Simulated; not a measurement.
With LDA in a plane-wave PAW code, Ag in the fcc (Cu type) structure (Fm-3m) relaxes to a = 4.002 Å. Ag has 12 nearest neighbours from 2.83 Å (cuboctahedral).

Electronic character: metallic (no gap).

An equation-of-state fit gives a bulk modulus of 138 GPa. The relaxed-ion elastic constants in GPa are C11 = 166, C12 = 124, C44 = 59.5. The elastic constants imply a Debye temperature near 249 K.

Measured, for comparison: a (Å) 4.062 [static lattice; 0 K; as given in Daniel Mejia-Rodriguez, S. B. Trickey, Physical review. B. (2018), arXiv:1807.09216] against 4.002; B₀ (GPa) 110 [static lattice; 0 K; as given in H. Levämäki, M. P. J. Punkkinen, K. Kokko et al., Physical Review B (2014), arXiv:1402.3671] against 138; C11 (GPa) 131 [0 K or low temperature; 0 K; as given in Changle Li, Song Lu, Levente Vitos, Scripta Materialia (2021), arXiv:2102.01972] against 166. The calculation is for a static lattice.

The cell keeps a stress of up to 0.2 GPa. The cell was relaxed with LDA under the symmetry of its start. No spin polarisation was allowed. As this level gives no gap, shear constants depend on the k-mesh and smearing (Fermi–Dirac, 0.1 eV here). Spin–orbit coupling is left out wherever it is not named.

Potentials: the later of the program's two PAW sets.
